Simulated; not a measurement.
# The cluster Ag₂F₂: reading failed and doubtful runs

Aim: try 1 input for the cluster Ag₂F₂ as typed, read how each ends, and find what has to change.

Program: an electronic-structure code, Gaussian basis. Level of theory: the settings change from run to run. These are calculated values, not measurements.

4 further runs of the same task are left out: 4 set aside as unsound or not needed.

## Step 1: The relaxed structure

The geometry comes from an earlier relaxation with PBE-D4 in a triple-zeta def2 set; it is a stationary point. Ag takes a core potential in def2 sets; no spin-orbit term is included.

4 atoms, charge 0, spin multiplicity 1.

Atoms are counted from 1 here; the program's logs count them from 0.

Bond lengths: Ag1–F3 2.223 Å, Ag1–F4 2.225 Å, Ag2–F3 2.224 Å, Ag2–F4 2.222 Å. Angles: F3–Ag1–F4 97.0°, F3–Ag2–F4 97.1°, Ag1–F3–Ag2 82.9°, Ag1–F4–Ag2 82.9°.

## Step 2: Input 1

Input file in.yaml:

```yaml
crystal:
  periodic: [false, false, false]
  atoms:
    - {symbol: Ag, position_ang: [-0.727176, 0.152444, -1.271465]}
    - {symbol: Ag, position_ang: [0.727123, -0.152521, 1.271004]}
    - {symbol: F, position_ang: [-0.266583, -1.643782, -0.046329]}
    - {symbol: F, position_ang: [0.266636, 1.643859, 0.046800]}
basis:
  gaussian: {orbitals: def2-SVPD, final_grid: {core_spheres: 1, valence_spheres: 1, degree: 3}}
hamiltonian: {xc: {name: r2SCAN}}
scf: {omitted_lower_state_checks: [starts]}
output: {forces: true}
```

Command:

```console
> dft run in.yaml --threads 4 --pin off --events-out ev --progress --plain --max-ram 3916MiB
```

The program printed:

```text
Functional definition: r2SCAN
  name "r2SCAN"
  cite "Furness, Kaplan, Ning, Perdew & Sun, J. Phys. Chem. Lett. 11, 8208 (2020) doi:10.1021/acs.jpclett.0c02405"
  cite "Furness, Kaplan, Ning, Perdew & Sun, J. Phys. Chem. Lett. 11, 9248 (2020) doi:10.1021/acs.jpclett.0c03077"
  parent r2scan
  parameter k0 = 0.174
  parameter k1 = 0.065
  parameter a1 = 4.9479
  exchange = r2scan_x(k0 = k0, k1 = k1, a1 = a1)
  correlation = r2scan_c
these checks for a lower state are left out or cut short: starts
930 factors; their error is unknown
mean field evaluation 1: about -13421.6773 eV, gradient 6.3e1 eV
mean field evaluation 2: about -13293.9767 eV, gradient 2.4e2 eV
mean field evaluation 4: about -13428.4847 eV, gradient 1.6e1 eV
mean field evaluation 8: about -13363.5835 eV, gradient 1.7e2 eV
mean field evaluation 16: about -13422.8843 eV, gradient 6.9e1 eV
a density is far from that of the atoms, so the factors are made again for it
1312 factors; integrals over basis functions are off by at most 2.0e-4 eV
mean field evaluation 32: about -13238.6563 eV, gradient 2.2e2 eV
mean field -13449.05355604 eV, -494.2436020884 hartree, gradient 2.5e-5 eV, S^2 0.000000; 0 other end points of the search recorded, 0 dependent functions left out
the calculation of the forces begins
reference -13449.05356565 eV, -494.2436024416 hartree; 28, 28 occupied and 86, 86 virtual orbitals, 1312 factors
Total energy: -13449.05356565 eV, -494.2436024416 hartree
Atom 0 at    -0.727176     0.152444    -1.271465 Å, force    -1.482499    -0.137943    -4.840003 eV/Å
Atom 1 at     0.727123    -0.152521     1.271004 Å, force     3.520439    -0.164089     3.652509 eV/Å
Atom 2 at    -0.266583    -1.643782    -0.046329 Å, force     0.261800     9.443134     0.473172 eV/Å
Atom 3 at     0.266636     1.643859     0.046800 Å, force    -2.299740    -9.141101     0.714322 eV/Å
Dipole moment:     0.163273    -0.023903    -0.098248 e Å
Checks for a lower state left out: starts
```

Wall time 4.8 s (4 threads of Arm Neoverse V2, shared host).

Diagnosis: It ended without an error, which proves nothing about the input. The integration grid is far too coarse. Its energy carries the error of the grid. Fix: drop final_grid and take the default grid.

## Step 3: Summary

| input | level | ended | cause | time |
| --- | --- | --- | --- | --- |
| 1 | r2SCAN/def2-SVPD | converged | the integration grid is far too coarse | 4.8 s |

1 converged. The dangerous case is the input that converges on a wrong geometry, charge, spin, basis or grid: often only a look at the input shows it.
